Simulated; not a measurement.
# (LiOH)2 ring (Li₂H₂O₂): one molecule under many settings

How do the results and run time of (LiOH)2 ring (Li₂H₂O₂) respond when the settings are drawn wide?

Method: the settings change from run to run; program: unnamed code, Gaussian basis.

## 1. The molecule

The geometry comes from an earlier relaxation with PBE0-D4 in a triple-zeta def2 set; it is a stationary point.

6 atoms, charge 0, spin multiplicity 1.

Atoms are counted from 1 here; the program's logs count them from 0.

Bond lengths: Li1–O2 1.764 Å, Li1–O4 1.764 Å, O2–Li3 1.764 Å, O2–H5 0.951 Å, Li3–O4 1.764 Å, O4–H6 0.951 Å. Angles: O2–Li1–O4 101.2°, Li1–O2–Li3 78.8°, Li1–O2–H5 140.6°, Li3–O2–H5 140.6°, O2–Li3–O4 101.2°, Li1–O4–Li3 78.8°, Li1–O4–H6 140.6°, Li3–O4–H6 140.6°.

## 2. r2SCAN50/cc-pVDZ

in.yaml

```yaml
crystal:
  periodic: [false, false, false]
  atoms:
    - {symbol: Li, position_ang: [0.807355, -0.196089, 0.750701]}
    - {symbol: O, position_ang: [-0.360932, 1.123442, 0.681624]}
    - {symbol: Li, position_ang: [-0.807278, 0.196121, -0.750722]}
    - {symbol: O, position_ang: [0.360981, -1.123453, -0.681573]}
    - {symbol: H, position_ang: [-0.612591, 1.907150, 1.157042]}
    - {symbol: H, position_ang: [0.612455, -1.907171, -1.157072]}
basis:
  gaussian: {orbitals: cc-pVDZ}
hamiltonian: {xc: {name: r2SCAN50}}
scf: {omitted_lower_state_checks: [starts]}
```

Command:

```bash
> dft run in.yaml --threads 4 --pin off --events-out ev --progress --plain --max-ram 3916MiB
```

Log:

```text
Functional definition: r2SCAN50
  name "r2SCAN50"
  cite "Bursch, Neugebauer, Ehlert & Grimme, J. Chem. Phys. 156, 134105 (2022) doi:10.1063/5.0086040"
  cite "Furness, Kaplan, Ning, Perdew & Sun, J. Phys. Chem. Lett. 11, 8208 (2020) doi:10.1021/acs.jpclett.0c02405"
  cite "Furness, Kaplan, Ning, Perdew & Sun, J. Phys. Chem. Lett. 11, 9248 (2020) doi:10.1021/acs.jpclett.0c03077"
  parent r2scan
  parameter a = 0.5
  parameter k0 = 0.174
  parameter k1 = 0.065
  parameter a1 = 4.9479
  exchange = (1 - a)*r2scan_x(k0 = k0, k1 = k1, a1 = a1) + a*exact_x
  correlation = r2scan_c
these checks for a lower state are left out or cut short: starts
642 factors; their error is unknown
mean field evaluation 1: about -4527.2222 eV, gradient 7.3e1 eV
mean field evaluation 2: about -4520.6532 eV, gradient 9.4e1 eV
mean field evaluation 4: about -4536.9696 eV, gradient 4.6e-1 eV
mean field evaluation 8: about -4536.9785 eV, gradient 6.8e-2 eV
mean field -4536.97849488 eV, -166.7308844122 hartree, gradient 1.1e-5 eV, S^2 0.000000; 0 other end points of the search recorded, 0 dependent functions left out
reference -4536.97852510 eV, -166.7308855229 hartree; 12, 12 occupied and 54, 54 virtual orbitals, 642 factors
Total energy: -4536.97852510 eV, -166.7308855229 hartree
Checks for a lower state left out: starts
```

Run time: 0.85 s. Hardware: 4 threads of Arm Neoverse V2, shared host.

## 3. PBE/6-31G*

in.yaml, as its differences from that of step 2:

```diff
@@ -10,4 +10,5 @@
 basis:
-  gaussian: {orbitals: cc-pVDZ}
-hamiltonian: {xc: {name: r2SCAN50}}
+  gaussian: {orbitals: "6-31G*"}
+hamiltonian: {xc: {name: PBE}}
 scf: {omitted_lower_state_checks: [starts]}
+output: {forces: true}
```

The command is unchanged.

Log, cut to the lines that bear on the results:

```text
Functional definition: PBE
  name "PBE"
  cite "Perdew, Burke & Ernzerhof, Phys. Rev. Lett. 77, 3865 (1996) doi:10.1103/PhysRevLett.77.3865"
  parent pbe
[...]
604 factors; their error is unknown
[...]
mean field -4533.88853727 eV, -166.6173305647 hartree, gradient 6.1e-7 eV, S^2 0.000000; 0 other end points of the search recorded, 0 dependent functions left out
[...]
reference -4533.88860304 eV, -166.6173329815 hartree; 12, 12 occupied and 52, 52 virtual orbitals, 604 factors
Total energy: -4533.88860304 eV, -166.6173329815 hartree
Atom 0 at     0.807355    -0.196089     0.750701 Å, force     0.219511    -0.053290     0.204235 eV/Å
Atom 1 at    -0.360932     1.123442     0.681624 Å, force     0.182063    -0.566866    -0.343822 eV/Å
Atom 2 at    -0.807278     0.196121    -0.750722 Å, force    -0.219477     0.053284    -0.204032 eV/Å
Atom 3 at     0.360981    -1.123453    -0.681573 Å, force    -0.182074     0.566909     0.343597 eV/Å
Atom 4 at    -0.612591     1.907150     1.157042 Å, force    -0.243674     0.758819     0.460275 eV/Å
Atom 5 at     0.612455    -1.907171    -1.157072 Å, force     0.243651    -0.758856    -0.460253 eV/Å
Dipole moment:    -0.000047     0.000021    -0.000072 e Å
Checks for a lower state left out: starts
```

Run time: 0.45 s. Hardware: 4 threads of Arm Neoverse V2, shared host.

Largest force 0.920 eV/Å, dipole 0.00 D.

## 4. SVWN5/def2-SVPD

This run has the search for lower states set to off.

in.yaml, as its differences from that of step 3:

```diff
@@ -10,5 +10,4 @@
 basis:
-  gaussian: {orbitals: "6-31G*"}
-hamiltonian: {xc: {name: PBE}}
-scf: {omitted_lower_state_checks: [starts]}
-output: {forces: true}
+  gaussian: {orbitals: def2-SVPD}
+hamiltonian: {xc: {name: SVWN5}}
+scf: {lower_state_search: off}
```

The command is unchanged.

Log, cut to the lines that bear on the results:

```text
Functional definition: SVWN5
  name "SVWN5"
  cite "Dirac, Proc. Camb. Phil. Soc. 26, 376 (1930) doi:10.1017/S0305004100016108"
  cite "Slater, Phys. Rev. 81, 385 (1951) doi:10.1103/PhysRev.81.385"
  cite "Vosko, Wilk & Nusair, Can. J. Phys. 58, 1200 (1980) doi:10.1139/p80-159"
[...]
796 factors; their error is unknown
[...]
mean field -4500.64132970 eV, -165.3955182222 hartree, gradient 1.1e-6 eV, S^2 0.000000; 0 other end points of the search recorded, 0 dependent functions left out
reference -4500.64136881 eV, -165.3955196596 hartree; 12, 12 occupied and 74, 74 virtual orbitals, 796 factors
Total energy: -4500.64136881 eV, -165.3955196596 hartree
Checks for a lower state left out: stability, starts, cluster_reference, orbital_swaps, neighbouring_geometries, increment
```

Run time: 0.25 s. Hardware: 4 threads of Arm Neoverse V2, shared host.

## 5. B97/6-31G

This run has a point charge of 2.00 e beside it.

in.yaml, as its differences from that of step 4:

```diff
@@ -10,4 +10,4 @@
 basis:
-  gaussian: {orbitals: def2-SVPD}
-hamiltonian: {xc: {name: SVWN5}}
-scf: {lower_state_search: off}
+  gaussian: {orbitals: 6-31G, point_charges: [{charge: 2.00, position_ang: [4.189, 0.695, -0.429]}]}
+hamiltonian: {xc: {name: B97}}
+scf: {omitted_lower_state_checks: [starts]}
```

Launched as before.

Log, cut to the lines that bear on the results:

```text
Functional definition: B97
  name "B97"
  cite "Becke, J. Chem. Phys. 107, 8554 (1997) doi:10.1063/1.475007"
[...]
      + integral(e_c_pw_opposite_spin*poly(b97_u_opposite, cos0, cos1, cos2))
[...]
466 factors; integrals over basis functions are off by at most 2.7e-4 eV
[...]
mean field -4538.73292299 eV, -166.7953584563 hartree, gradient 8.1e-5 eV, S^2 0.000000; 0 other end points of the search recorded, 0 dependent functions left out
reference -4538.73296076 eV, -166.7953598441 hartree; 12, 12 occupied and 28, 28 virtual orbitals, 466 factors
Total energy: -4538.73296076 eV, -166.7953598441 hartree
Checks for a lower state left out: starts
```

It took 0.75 s on 4 threads of Arm Neoverse V2, shared host.

## 6. All runs side by side

| level | charge | multiplicity | geometry | functions | energy (eV) | time |
| --- | --- | --- | --- | --- | --- | --- |
| r2SCAN50/cc-pVDZ | 0 | 1 | relaxed | 66 | -4536.979 | 0.85 s |
| PBE/6-31G* | 0 | 1 | relaxed | 64 | -4533.889 | 0.45 s |
| SVWN5/def2-SVPD | 0 | 1 | relaxed | 86 | -4500.641 | 0.25 s |
| B97/6-31G | 0 | 1 | relaxed, point charge | 40 | -4538.733 | 0.75 s |

## 7. What came out

| quantity | value |
| --- | --- |
| runs | 4 |
| quickest | SVWN5/def2-SVPD, 0.25 s |
| slowest | r2SCAN50/cc-pVDZ, 0.85 s |
| spread of total energies, same state and geometry | 36.3 eV |

In words: Run time spans a factor of 3, from SVWN5/def2-SVPD to r2SCAN50/cc-pVDZ. The jobs differ in tasks and options as well as level. Total energies at one charge and spin differ by 36 eV between levels, so only differences within one level mean anything. At the PBE0-D4/def2-TZVP geometry and in the same state, runs without warnings or point charges leave forces up to 0.92 eV/Å (PBE/6-31G*).
